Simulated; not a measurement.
# SiNH₄ (quartet): one geometry, many settings

Aim: run SiNH₄ (quartet) at one geometry under a spread of methods and options, and see what each costs and gives.

Program: an electronic-structure code, Gaussian basis. Level of theory: the settings change from run to run. These are calculated values, not measurements.

21 further runs of the same task are left out: 1 for a known fault of the program, 11 that didn't finish, 9 set aside as unsound or not needed.

**1. The system**

The geometry is a PBE0/def2-TZVP stationary point (not a proven minimum) of the parent state, kept for this charge and spin.

6 atoms, charge 0, spin multiplicity 4.

Atoms are counted from 1 here; the program's logs count them from 0.

Bond lengths: Si1–N2 1.725 Å, Si1–H3 1.493 Å, Si1–H4 1.493 Å, N2–H5 1.008 Å, N2–H6 1.008 Å. Angles: N2–Si1–H3 107.3°, N2–Si1–H4 107.3°, H3–Si1–H4 110.5°, Si1–N2–H5 119.9°, Si1–N2–H6 119.9°, H5–N2–H6 110.9°.

Geometry (Å):

```xyz
6
charge 0, multiplicity 4
Si   -0.0906    0.0000    0.5953
N     0.1128    0.0000   -1.1178
H     0.5792   -1.2268    1.1210
H     0.5792    1.2268    1.1210
H    -0.0998   -0.8301   -1.6484
H    -0.0998    0.8301   -1.6484
```

**2. BCCD on UHF/STO-3G**

Contents of in.yaml:

```yaml
crystal:
  periodic: [false, false, false]
  atoms:
    - {symbol: Si, position_ang: [-0.090650, 0.000000, 0.595316]}
    - {symbol: N, position_ang: [0.112778, 0.000000, -1.117785]}
    - {symbol: H, position_ang: [0.579153, -1.226824, 1.121000]}
    - {symbol: H, position_ang: [0.579153, 1.226824, 1.121000]}
    - {symbol: H, position_ang: [-0.099805, -0.830073, -1.648445]}
    - {symbol: H, position_ang: [-0.099805, 0.830073, -1.648445]}
basis:
  gaussian: {orbitals: STO-3G, fitting: {mean_field: def2-universal-jkfit}}
magnetization: {spin_polarized: true, initial_magnetization: 3}
correlation: {method: bccd, electrons: outside_noble_gas}
```

On the command line:

```bash
$ dft run in.yaml --threads 1 --pin off --events-out ev --progress --plain --max-ram 2393MiB
```

The log of the run (excerpt; [...] marks lines left out):

```text
Functional definition: HF
  name "HF"
  cite "Fock, Z. Phys. 61, 126 (1930) doi:10.1007/BF01340294"
  parent pbe
[...]
277 factors; integrals over basis functions are off by at most 7.5e-3 eV
[...]
mean field -9285.84308642 eV, -341.2484392554 hartree, gradient 2.5e-6 eV, S^2 3.758173; 5 other end points of the search recorded, 0 dependent functions left out
determinant -9285.84308642 eV, -341.2484392554 hartree, with singles and doubles -9288.28558736 eV, -341.3381995093 hartree
determinant -9283.37472444 eV, -341.1577286259 hartree, with singles and doubles -9285.86841603 eV, -341.2493701014 hartree
determinant -9282.89673665 eV, -341.1401628984 hartree, with singles and doubles -9285.62808643 eV, -341.2405381516 hartree
determinant -9282.51948859 eV, -341.1262992879 hartree, with singles and doubles -9285.83491359 eV, -341.2481389094 hartree
6 core orbitals not correlated: weight in the atoms' cores, before any rotation towards them, 1.000 or more for the frozen orbitals, at most 0.000 for the correlated occupied ones
reference -9285.84308642 eV, -341.2484392554 hartree; 8, 5 occupied and 4, 7 virtual orbitals, 277 factors
second order -1.63283387 eV of doubles, -0.00000000 eV of singles
cycle   1  -2.44395321 eV  change   -1.5e-3 eV  update   2.4e-3
[...]
cycle   8  -2.44283032 eV  change   -3.2e-6 eV  update   8.5e-6
Total energy: -9288.28591674 eV, -341.3382116138 hartree
```

It took 0.81 s on 1 thread of Arm Neoverse V1, shared host.

From the report: ⟨S²⟩ of the determinant 3.758 (pure quartet: 3.75); correlation -2.4428 eV; largest double amplitude 0.04.

**3. CCSD on UHF/cc-pVDZ**

Changes to in.yaml since step 2:

```diff
@@ -10,4 +10,5 @@
 basis:
-  gaussian: {orbitals: STO-3G, fitting: {mean_field: def2-universal-jkfit}}
+  gaussian: {orbitals: cc-pVDZ}
 magnetization: {spin_polarized: true, initial_magnetization: 3}
-correlation: {method: bccd, electrons: outside_noble_gas}
+correlation: {method: ccsd, electrons: outside_noble_gas}
+accuracy: high
```

Launched as before.

The log of the run (excerpt; [...] marks lines left out):

```text
Functional definition: HF
  name "HF"
  cite "Fock, Z. Phys. 61, 126 (1930) doi:10.1007/BF01340294"
  parent pbe
[...]
1197 factors; integrals over basis functions are off by at most 3.4e-9 eV
[...]
mean field -9400.49513650 eV, -345.4618243820 hartree, gradient 2.2e-8 eV, S^2 3.762268; 9 other end points of the search recorded, 0 dependent functions left out
determinant -9400.49513650 eV, -345.4618243820 hartree, with singles and doubles -9407.79410815 eV, -345.7300566428 hartree
determinant -9399.00982586 eV, -345.4072402226 hartree, with singles and doubles -9406.05674528 eV, -345.6662097349 hartree
determinant -9398.16406320 eV, -345.3761590181 hartree, with singles and doubles -9405.30779138 eV, -345.6386861866 hartree
determinant -9398.09369244 eV, -345.3735729404 hartree, with singles and doubles -9405.93100001 eV, -345.6615886814 hartree
determinant -9398.07762485 eV, -345.3729824673 hartree, with singles and doubles -9405.36095256 eV, -345.6406398239 hartree
determinant -9398.07275207 eV, -345.3728033961 hartree, with singles and doubles -9405.98011739 eV, -345.6633937116 hartree
determinant -9398.03687854 eV, -345.3714850681 hartree, with singles and doubles -9405.99469158 eV, -345.6639293033 hartree
6 core orbitals not correlated: weight in the atoms' cores, before any rotation towards them, 1.000 or more for the frozen orbitals, at most 0.000 for the correlated occupied ones
reference -9400.49513650 eV, -345.4618243820 hartree; 8, 5 occupied and 38, 41 virtual orbitals, 1197 factors
second order -6.31071193 eV of doubles, -0.00000000 eV of singles
cycle   1  -7.29908497 eV  change   -1.1e-4 eV  update   5.1e-4
[...]
cycle  20  -7.29921295 eV  change    1.0e-9 eV  update   1.1e-9
Total energy: -9407.79434945 eV, -345.7300655104 hartree
```

It took 16 s on 1 thread of Arm Neoverse V1, shared host.

From the report: ⟨S²⟩ of the determinant 3.762 (pure quartet: 3.75); correlation -7.2992 eV; T1 0.012; largest double amplitude 0.03.

**4. CCSD on ROHF/def2-SVP**

Changes to in.yaml since step 3:

```diff
@@ -10,5 +10,4 @@
 basis:
-  gaussian: {orbitals: cc-pVDZ}
-magnetization: {spin_polarized: true, initial_magnetization: 3}
+  gaussian: {orbitals: def2-SVP}
+magnetization: {spin_polarized: false, initial_magnetization: 3}
 correlation: {method: ccsd, electrons: outside_noble_gas}
-accuracy: high
```

The command is unchanged.

The log of the run (excerpt; [...] marks lines left out):

```text
Functional definition: HF
  name "HF"
  cite "Fock, Z. Phys. 61, 126 (1930) doi:10.1007/BF01340294"
  parent pbe
[...]
520 factors; integrals over basis functions are off by at most 9.2e-4 eV
[...]
mean field -9396.61338977 eV, -345.3191728206 hartree, gradient 2.6e-6 eV, S^2 3.750000; 14 other end points of the search recorded, 0 dependent functions left out
determinant -9396.61338977 eV, -345.3191728206 hartree, with singles and doubles -9404.01411095 eV, -345.5911443077 hartree
determinant -9395.07958362 eV, -345.2628064844 hartree, with singles and doubles -9402.27520384 eV, -345.5272406500 hartree
determinant -9394.28047029 eV, -345.2334396112 hartree, with singles and doubles -9402.11449657 eV, -345.5213347669 hartree
determinant -9394.21392600 eV, -345.2309941537 hartree, with singles and doubles -9401.52767958 eV, -345.4997696400 hartree
[...]
determinant -9394.17642289 eV, -345.2296159396 hartree, with singles and doubles -9402.19287234 eV, -345.5242150232 hartree
determinant -9394.10126565 eV, -345.2268539623 hartree, with singles and doubles -9402.25014329 eV, -345.5263196919 hartree
determinant -9393.52953969 eV, -345.2058434206 hartree, with singles and doubles -9401.60020169 eV, -345.5024347785 hartree
determinant -9393.30276792 eV, -345.1975097117 hartree, with singles and doubles -9400.77188435 eV, -345.4719946778 hartree
6 core orbitals not correlated: weight in the atoms' cores, before any rotation towards them, 1.000 or more for the frozen orbitals, at most 0.000 for the correlated occupied ones
reference -9396.61338977 eV, -345.3191728206 hartree; 8, 5 occupied and 38, 41 virtual orbitals, 520 factors
second order -6.33480104 eV of doubles, -0.11027277 eV of singles
cycle   1  -7.40088009 eV  change   -1.6e-4 eV  update   4.8e-4
[...]
cycle   8  -7.40103090 eV  change    4.3e-6 eV  update   3.1e-6
Total energy: -9404.01442066 eV, -345.5911556894 hartree
```

Run time: 11 s. Hardware: 1 thread of Arm Neoverse V1, shared host.

From the report: correlation -7.4010 eV; T1 0.016; largest double amplitude 0.03.

**5. MP2 on UHF/cc-pVDZ**

Changes to in.yaml since step 4:

```diff
@@ -10,4 +10,4 @@
 basis:
-  gaussian: {orbitals: def2-SVP}
-magnetization: {spin_polarized: false, initial_magnetization: 3}
-correlation: {method: ccsd, electrons: outside_noble_gas}
+  gaussian: {orbitals: cc-pVDZ}
+magnetization: {spin_polarized: true, initial_magnetization: 3}
+correlation: {method: mp2, electrons: all}
```

The command is unchanged.

The log of the run:

```text
Functional definition: HF
  name "HF"
  cite "Fock, Z. Phys. 61, 126 (1930) doi:10.1007/BF01340294"
  parent pbe
  exchange = exact_x
  correlation = 0
493 factors; integrals over basis functions are off by at most 9.5e-4 eV
mean field evaluation 1: about -9399.2582 eV, gradient 1.1e1 eV
mean field evaluation 2: about -9399.2619 eV, gradient 1.1e1 eV
mean field evaluation 4: about -9400.4736 eV, gradient 9.1e-1 eV
mean field evaluation 8: about -9400.4950 eV, gradient 5.6e-3 eV
mean field evaluation 16: about -9400.4801 eV, gradient 4.9e-1 eV
mean field evaluation 32: about -9398.0936 eV, gradient 8.9e-4 eV
mean field -9400.49504108 eV, -345.4618208753 hartree, gradient 2.9e-6 eV, S^2 3.762268; 5 other end points of the search recorded, 0 dependent functions left out
reference -9400.49504108 eV, -345.4618208753 hartree; 14, 11 occupied and 38, 41 virtual orbitals, 493 factors
second order -6.57431163 eV of doubles, -0.00000000 eV of singles
Total energy: -9407.06935271 eV, -345.7034223713 hartree
```

It took 0.99 s on 1 thread of Arm Neoverse V1, shared host.

From the report: ⟨S²⟩ of the determinant 3.762 (pure quartet: 3.75).

**6. BCCD(T) on UHF/cc-pVDZ**

Changes to in.yaml since step 5:

```diff
@@ -12,2 +12,3 @@
 magnetization: {spin_polarized: true, initial_magnetization: 3}
-correlation: {method: mp2, electrons: all}
+correlation: {method: bccd_t, electrons: outside_noble_gas}
+output: {forces: true}
```

Launched as before.

The log of the run (excerpt; [...] marks lines left out):

```text
Functional definition: HF
  name "HF"
  cite "Fock, Z. Phys. 61, 126 (1930) doi:10.1007/BF01340294"
  parent pbe
[...]
493 factors; integrals over basis functions are off by at most 9.5e-4 eV
[...]
mean field -9400.49504108 eV, -345.4618208753 hartree, gradient 2.9e-6 eV, S^2 3.762268; 9 other end points of the search recorded, 0 dependent functions left out
determinant -9400.49504108 eV, -345.4618208753 hartree, with singles and doubles -9407.79403887 eV, -345.7300540967 hartree
determinant -9399.00970428 eV, -345.4072357546 hartree, with singles and doubles -9406.05664640 eV, -345.6662061011 hartree
determinant -9398.16381817 eV, -345.3761500134 hartree, with singles and doubles -9405.30758273 eV, -345.6386785190 hartree
determinant -9398.09357751 eV, -345.3735687170 hartree, with singles and doubles -9405.93090846 eV, -345.6615853171 hartree
[...]
second order -6.31069375 eV of doubles, -0.00000000 eV of singles
cycle   1  -7.29380759 eV  change    5.2e-3 eV  update   2.5e-3
[...]
cycle  12  -7.29389657 eV  change   -3.6e-7 eV  update   5.3e-7
perturbative correction -0.17944963 eV, -0.0065946524 hartree
[...]
Total energy: -9407.96838729 eV, -345.7364612828 hartree
Atom 0 at    -0.090650     0.000000     0.595316 Å, force    -0.419556     0.000000     6.661825 eV/Å
Atom 1 at     0.112778     0.000000    -1.117785 Å, force     0.590995    -0.000000    -3.093035 eV/Å
Atom 2 at     0.579153    -1.226824     1.121000 Å, force    -0.055136    -0.034002    -0.247895 eV/Å
Atom 3 at     0.579153     1.226824     1.121000 Å, force    -0.055136     0.034002    -0.247895 eV/Å
Atom 4 at    -0.099805    -0.830073    -1.648445 Å, force    -0.030583    -2.452748    -1.536500 eV/Å
Atom 5 at    -0.099805     0.830073    -1.648445 Å, force    -0.030583     2.452748    -1.536500 eV/Å
Dipole moment:     0.047495    -0.000000    -0.419362 e Å
```

Wall time 14 s (1 thread of Arm Neoverse V1, shared host).

From the report: ⟨S²⟩ of the determinant 3.762 (pure quartet: 3.75); correlation -7.4733 eV; largest double amplitude 0.03.

**7. BCCD(T) on UHF/def2-mTZVP**

Changes to in.yaml since step 6:

```diff
@@ -10,5 +10,5 @@
 basis:
-  gaussian: {orbitals: cc-pVDZ}
+  gaussian: {orbitals: def2-mTZVP}
 magnetization: {spin_polarized: true, initial_magnetization: 3}
-correlation: {method: bccd_t, electrons: outside_noble_gas}
-output: {forces: true}
+correlation: {method: bccd_t, electrons: valence}
+scf: {lower_state_search: full}
```

The command is unchanged.

The log of the run (excerpt; [...] marks lines left out):

```text
Functional definition: HF
  name "HF"
  cite "Fock, Z. Phys. 61, 126 (1930) doi:10.1007/BF01340294"
  parent pbe
[...]
482 factors; integrals over basis functions are off by at most 1.3e-3 eV
[...]
mean field -9401.39136268 eV, -345.4947600865 hartree, gradient 1.5e-6 eV, S^2 3.761596; 23 other end points of the search recorded, 0 dependent functions left out
determinant -9401.39136268 eV, -345.4947600865 hartree, with singles and doubles -9408.06962626 eV, -345.7401817465 hartree
determinant -9399.67369064 eV, -345.4316368034 hartree, with singles and doubles -9406.06389879 eV, -345.6664726214 hartree
determinant -9399.11092235 eV, -345.4109554503 hartree, with singles and doubles -9405.76561343 eV, -345.6555108367 hartree
determinant -9399.06989434 eV, -345.4094476986 hartree, with singles and doubles -9405.67792778 eV, -345.6522884484 hartree
[...]
determinant -9398.76498736 eV, -345.3982425738 hartree, with singles and doubles -9406.29825035 eV, -345.6750848823 hartree
determinant -9398.47731602 eV, -345.3876708470 hartree, with singles and doubles -9405.15213568 eV, -345.6329659451 hartree
determinant -9398.16837709 eV, -345.3763175508 hartree, with singles and doubles -9405.45260074 eV, -345.6440078324 hartree
6 core orbitals not correlated: weight in the atoms' cores, before any rotation towards them, 1.000 or more for the frozen orbitals, at most 0.000 for the correlated occupied ones
reference -9401.39136268 eV, -345.4947600865 hartree; 8, 5 occupied and 39, 42 virtual orbitals, 482 factors
second order -5.78779419 eV of doubles, -0.00000000 eV of singles
cycle   1  -6.67112678 eV  change    7.1e-3 eV  update   4.1e-3
[...]
cycle   8  -6.67029217 eV  change   -1.6e-6 eV  update   9.4e-6
perturbative correction -0.18253692 eV, -0.0067081082 hartree
Total energy: -9408.24419177 eV, -345.7465969106 hartree
```

It took 13 s on 1 thread of Arm Neoverse V1, shared host.

From the report: ⟨S²⟩ of the determinant 3.762 (pure quartet: 3.75); correlation -6.8528 eV; largest double amplitude 0.03.

**8. The runs in one table**

Where basis and cores are those of an earlier UCCSDT(Q)/cc-pVDZ run (-9408.0046 eV), and the state is the same kind, the miss against it is given.

```
                    level         correlated  functions  energy (eV)  from UCCSDT(Q) (meV)    time
       BCCD on UHF/STO-3G  outside noble gas         18   -9288.2859                        0.81 s
      CCSD on UHF/cc-pVDZ  outside noble gas         52   -9407.7943                 210.2    16 s
    CCSD on ROHF/def2-SVP  outside noble gas         52   -9404.0144                          11 s
       MP2 on UHF/cc-pVDZ                all         52   -9407.0694                        0.99 s
   BCCD(T) on UHF/cc-pVDZ  outside noble gas         52   -9407.9684                  36.2    14 s
BCCD(T) on UHF/def2-mTZVP            valence         53   -9408.2442                          13 s
```

**9. Results**

```
quantity                       value
    runs                           6
quickest  BCCD on UHF/STO-3G, 0.81 s
 slowest   CCSD on UHF/cc-pVDZ, 16 s
```

In words: Total energies in different bases, with other cores or another treatment of relativity can't be set against each other. CCSD on UHF/cc-pVDZ took 19 times as long as BCCD on UHF/STO-3G; the jobs differ in more than the method. Among the correlated runs with a miss given, it spans +36 to +210 meV.
